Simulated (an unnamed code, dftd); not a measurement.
System: C2H6OS, charge 0, singlet. C2H6OS (SMILES CS(C)=O).
B3LYP-D3(BJ)/def2-TZVP minimum from the unnamed code:
```
S
O 1 1.4886
C 1 1.8169 2 106.63
H 3 1.0885 1 106.64 2 -67.13
H 3 1.0900 4 109.97 1 -118.01
H 3 1.0903 4 109.95 5 -122.84
C 1 1.8169 2 106.63 3 102.02
H 7 1.0885 1 106.64 2 67.13
H 7 1.0900 8 109.97 1 118.01
H 7 1.0903 8 109.95 9 122.84
```
Charge 0, spin multiplicity 1.

Quantity: enthalpy of formation at 298 K (by atomisation, with harmonic B3LYP-D3(BJ) thermal terms and the atoms' measured values of the G2/97 table; no spin-orbit terms), in kcal/mol. UHF or UKS for unpaired electrons; spin-orbit terms are left out. Correlated methods leave the cores frozen. Rows without X2C or -DK are non-relativistic. CBS(X,Y): correlation extrapolated as X^-3, Hartree-Fock from the larger set. A bracket is a step between two methods taken in the basis named. Functionals run without relativity, which enters their misses. Double hybrids freeze cores in their MP2 part. '+ core + X2C': CCSD(T) terms for core correlation (cc-pwCVTZ, 1s frozen past Ne) and scalar relativity (cc-pVTZ-DK). Where a partner has so few electrons that a lower coupled-cluster level is exact, that level stands in.

Measured: -36.2 kcal/mol, -151.5 kJ/mol (G2/97 table in ASE (Curtiss et al.)); atomic spin-orbit terms, which the calculations lack, would raise the computed values.

```tsv
level	program	enthalpy of formation at 298 K (kcal/mol)	error against that value
PBE/def2-TZVPD	unnamed code	-53.7	-17.5
CAM-B3LYP-D4/def2-TZVPD	unnamed code + dftd4	-35.8	0.4
B2GP-PLYP-D4/def2-TZVPD	unnamed code + dftd4	-21.5	14.7
B2GP-PLYP/def2-TZVPD	unnamed code	-19.7	16.5
MP2/cc-pV(T+d)Z	unnamed code	-22.6	13.6
CCSD/CBS(cc-pV(T+d)Z,cc-pV(Q+d)Z)	unnamed code	-18.6	17.6
CCSD(T)/CBS(cc-pV(T+d)Z,cc-pV(Q+d)Z)	unnamed code	-35.2	1.0
CCSDT(Q)/cc-pV(D+d)Z	unnamed code	48.8	85.0
CCSD(T)/CBS(cc-pV(T+d)Z,cc-pV(Q+d)Z) + [CCSDT(Q) - CCSD(T)]/cc-pV(D+d)Z + core + X2C	unnamed code	-38.0	-1.8
```
